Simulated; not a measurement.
With plane-wave PAW HSE06, SiNi₃ in the Cu3Au type structure (Pm-3m) relaxes to a = 3.461 Å. Si has 12 nearest neighbours from 2.45 Å (cuboctahedral); Ni has 12 nearest neighbours from 2.45 Å (cuboctahedral).

Electronic character: metallic (no gap). The magnetic state found is non-magnetic (starting moments vanished).

The bulk modulus is 235 GPa. Bader charges are Si +0.61, Ni -0.20 e.

Measured, for comparison: a (Å) 3.510 [temperature not stated; as given in Metallic Nickel Silicides: Experiments and Theory for NiSi and First Principles Calculations for Other Phases, arXiv:1602.05840] against 3.461. The calculation is for a static lattice.

The cell was relaxed with HSE06 under the symmetry of its start. The workflow began spin-polarised and lost its moments. The hybrid run found no gap, on a coarse k-mesh.

Potentials: the later of the program's two PAW sets.
